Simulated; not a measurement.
# AlSiH₂ (quartet): wave-function methods side by side at distance Si1–Al2 = 5.363 Å, cc-pVDZ, part 2 of 2

Gaussian basis; cc-pVDZ, core rule «outside noble gas», up to 10 orbitals frozen.

## Step 11: CASSCF and MRCISD+Q, 9 electrons in 10 orbitals

The input, in.yaml:

```yaml
crystal:
  periodic: [false, false, false]
  atoms:
    - {symbol: Si, position_ang: [0.000000, 0.000000, 4.386575]}
    - {symbol: Al, position_ang: [0.000000, 0.000000, -0.976425]}
    - {symbol: H, position_ang: [0.000000, 1.405470, -1.705075]}
    - {symbol: H, position_ang: [0.000000, -1.405470, -1.705075]}
basis:
  gaussian: {orbitals: cc-pVDZ}
magnetization: {spin_polarized: false, initial_magnetization: 3}
correlation: {method: fic_mrcisd_q, electrons: outside_noble_gas, active_space: {window: {electrons: 9, orbitals: 10}, shells: [{species: Al, l: s, shell: 3}, {species: Al, l: p, shell: 3}, {species: H, l: s, shell: 1}, {species: Si, l: s, shell: 3}, {species: Si, l: p, shell: 3}]}}
```

On the command line:

```console
$ dft run in.yaml --threads 1 --pin off --events-out ev --progress --plain --max-ram 2393MiB
```

Output (excerpt; [...] marks lines left out):

```text
Functional definition: HF
  name "HF"
  cite "Fock, Z. Phys. 61, 126 (1930) doi:10.1007/BF01340294"
  parent pbe
[...]
825 factors; integrals over basis functions are off by at most 2.1e-7 eV
[...]
mean field -14472.95563925 eV, -531.8713096208 hartree, gradient 2.9e-6 eV, S^2 3.750000; 13 other end points of the search recorded, 0 dependent functions left out
reference -14472.95563925 eV, -531.8713096208 hartree; 16, 13 occupied and 30, 33 virtual orbitals, 825 factors
state -14474.18141479 eV, -531.9163560409 hartree
contracted CI cycle   1: correlation 0.00000000 eV, 0.0000000000 hartree, residual 1.04e1 eV
contracted CI cycle   2: correlation -2.47564989 eV, -0.0909784556 hartree, residual 2.02e0 eV
contracted CI cycle   3: correlation -2.57266438 eV, -0.0945436723 hartree, residual 4.53e-1 eV
contracted CI cycle   4: correlation -2.57689872 eV, -0.0946992814 hartree, residual 1.17e-1 eV
contracted CI cycle   5: correlation -2.57717440 eV, -0.0947094123 hartree, residual 3.09e-2 eV
contracted CI cycle   6: correlation -2.57719480 eV, -0.0947101619 hartree, residual 7.60e-3 eV
contracted CI cycle   7: correlation -2.57719600 eV, -0.0947102061 hartree, residual 2.00e-3 eV
contracted CI cycle   8: correlation -2.57719609 eV, -0.0947102094 hartree, residual 6.17e-4 eV
state -14474.18141479 eV, -531.9163560409 hartree; corrected -14476.95166275 eV, -532.0181607758 hartree
Total energy: -14476.95166275 eV, -532.0181607758 hartree
Checks for a lower state left out: starts, orbital_swaps
```

Run time: 7.5 s. Hardware: 1 thread of Intel Xeon 6975P-C, shared host; peak memory 0.56 GiB.

From the report: 6,356 determinants; active occupations 1.98, 1.97, 1.96, 1.00, 1.00, 1.00, 0.04, 0.03, 0.02, 0.01.

## Step 12: CASSCF and NEVPT2, 9 electrons in 10 orbitals

The input, in.yaml:

```yaml
crystal:
  periodic: [false, false, false]
  atoms:
    - {symbol: Si, position_ang: [0.000000, 0.000000, 4.386575]}
    - {symbol: Al, position_ang: [0.000000, 0.000000, -0.976425]}
    - {symbol: H, position_ang: [0.000000, 1.405470, -1.705075]}
    - {symbol: H, position_ang: [0.000000, -1.405470, -1.705075]}
basis:
  gaussian: {orbitals: cc-pVDZ}
magnetization: {spin_polarized: false, initial_magnetization: 3}
correlation: {method: sc_nevpt2, electrons: outside_noble_gas, active_space: {window: {electrons: 9, orbitals: 10}, shells: [{species: Al, l: s, shell: 3}, {species: Al, l: p, shell: 3}, {species: H, l: s, shell: 1}, {species: Si, l: s, shell: 3}, {species: Si, l: p, shell: 3}]}}
```

Launched as before.

Output (excerpt; [...] marks lines left out):

```text
Functional definition: HF
  name "HF"
  cite "Fock, Z. Phys. 61, 126 (1930) doi:10.1007/BF01340294"
  parent pbe
[...]
825 factors; integrals over basis functions are off by at most 2.1e-7 eV
[...]
mean field -14472.95563925 eV, -531.8713096208 hartree, gradient 2.9e-6 eV, S^2 3.750000; 13 other end points of the search recorded, 0 dependent functions left out
reference -14472.95563925 eV, -531.8713096208 hartree; 16, 13 occupied and 30, 33 virtual orbitals, 825 factors
state -14474.18141479 eV, -531.9163560409 hartree
state -14474.18141479 eV, -531.9163560409 hartree; corrected -14476.05076615 eV, -531.9850534364 hartree
Total energy: -14476.05076615 eV, -531.9850534364 hartree
Checks for a lower state left out: starts, orbital_swaps
```

Run time: 4.8 s. Hardware: 1 thread of Intel Xeon 6975P-C, shared host.

From the report: 6,356 determinants; active occupations 1.98, 1.97, 1.96, 1.00, 1.00, 1.00, 0.04, 0.03, 0.02, 0.01.

## Step 13: How many determinants matter

Natural occupations of the CASSCF valence state about the gap (report; correlated orbitals 1 to 10): 1.976, 1.972, 1.960, 1.000, 1.000, 0.998, 0.040, 0.027, 0.017, 0.011. The count of effectively unpaired electrons, Σ n²(2 − n)², is 3.02; a single determinant of this spin has 3.

## Step 14: The ladder

The yardstick is UCCSDT(Q), where the cluster series has nearly closed. Rows without a time come out of other runs: HF, MP2 and CCSD of CCSD(T), CCSDT of CCSDT(Q), CASSCF and MRCISD of the multireference runs.

| method | energy from the lowest RHF (meV) | from UCCSDT(Q) (meV) | time |
| --- | --- | --- | --- |
| RHF | 0.0 | +3996.1 |  |
| UHF | -121.7 | +3874.4 |  |
| RMP2 | -2858.7 | +1137.4 |  |
| UMP2 | -2870.3 | +1125.8 |  |
| CISD | -3657.7 | +338.4 | 3.1 s |
| RCCSD | -3910.3 | +85.8 |  |
| UCCSD | -3914.7 | +81.4 |  |
| RCCSD(T) | -3970.4 | +25.7 | 3.2 s |
| UCCSD(T) | -3971.4 | +24.7 | 3.6 s |
| BCCD(T) | -3970.7 | +25.4 | 3.8 s |
| RCCSDT | -3994.3 | +1.8 |  |
| UCCSDT | -3994.7 | +1.4 |  |
| RCCSDT(Q) | -3995.7 | +0.4 | 12 s |
| UCCSDT(Q) | -3996.1 | 0 | 12 s |
| CASSCF pair | -377.0 | +3619.1 |  |
| MRCISD pair | -3710.2 | +285.9 |  |
| MRCISD+Q pair | -4046.6 | -50.5 | 3.8 s |
| CASSCF valence | -1225.9 | +2770.2 |  |
| NEVPT2 valence | -3095.2 | +900.9 | 4.8 s |
| MRCISD valence | -3803.1 | +193.0 |  |
| MRCISD+Q valence | -3996.1 | 0.0 | 7.5 s |

Among the levels timed on like hardware and quicker than the yardstick, those that no quicker one beats, quickest first: CISD (3.1 s, +338.4 meV); RCCSD(T) (3.2 s, +25.7 meV); UCCSD(T) (3.6 s, +24.7 meV); MRCISD+Q valence (7.5 s, 0.0 meV).

Not comparable, so not listed: CASSCF and NEVPT2, 5 electrons in 5 orbitals (they don't share determinant, frozen orbitals or solution with the rows shown, or repeat one).

## Step 15: Outcome

What follows sums up all 2 parts.

| quantity | value |
| --- | --- |
| UCCSDT(Q) below the RHF energy | -3.9961 eV |
| RMP2 from UCCSDT(Q) | +1137.4 meV |
| UMP2 from UCCSDT(Q) | +1125.8 meV |
| RCCSD from UCCSDT(Q) | +85.8 meV |
| RCCSD(T) from UCCSDT(Q) | +25.7 meV |
| UCCSD(T) from UCCSDT(Q) | +24.7 meV |
| RCCSDT(Q) from UCCSDT(Q) | +0.4 meV |
| MRCISD+Q pair from UCCSDT(Q) | -50.5 meV |
| NEVPT2 valence from UCCSDT(Q) | +900.9 meV |
| MRCISD+Q valence from UCCSDT(Q) | 0.0 meV |
| levels within 1 kcal/mol (43 meV) | RCCSD(T), UCCSD(T), BCCD(T), RCCSDT, UCCSDT, RCCSDT(Q), MRCISD+Q valence |
| T1 diagnostic | 0.020 |
| effectively unpaired electrons | 3.02 |

In words: RCCSD(T) misses by +25.7 meV, 0.6 % of the correlation energy. One determinant dominates. Of the multireference levels listed MRCISD+Q valence comes nearest in total energy (0.0 meV), which doesn't show that its space is the better one. These misses are within one basis, not against nature; the frozen cores of restricted and unrestricted runs differ, which can shift their rows.

MRCISD+Q valence reaches 0.0 meV from the reference in 7.5 s, where UCCSDT(Q) took 12 s; the quickest level in the cost chart, CISD, takes 3.1 s and misses by 338.4 meV.
